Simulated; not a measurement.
In DFT-PBE with PAW potentials, Rb in the bcc (W type) structure (Im-3m) relaxes to a = 5.671 Å.

Electronic character: metallic (no gap).

The bulk modulus is 2.8 GPa. The relaxed-ion elastic constants in GPa are C11 = 3.0, C12 = 2.6, C44 = 2.0. The elastic constants imply a Debye temperature near 55.1 K.

Measured, for comparison: a (Å) 5.576 [static lattice; 0 K; as given in Gábor I. Csonka, John P. Perdew, Adrienn Ruzsinszky et al., Physical Review B (2009), arXiv:0903.4037] against 5.671; B₀ (GPa) 2.9 [static lattice; 0 K; sources disagree; as given in H. Levämäki, M. P. J. Punkkinen, K. Kokko et al., Physical Review B (2014), arXiv:1402.3671] against 2.8; C11 (GPa) 3.4 [temperature not stated; as given in arXiv:1601.06701] against 3.0. The calculation is for a static lattice.

Symmetry was held in the PBE relaxation. As this level gives no gap, shear constants depend on the k-mesh and smearing (Fermi–Dirac, 0.1 eV here). Scalar-relativistic: spin–orbit coupling is off unless named, which matters more the heavier the elements.

Potentials: the earlier of the program's two PAW sets.
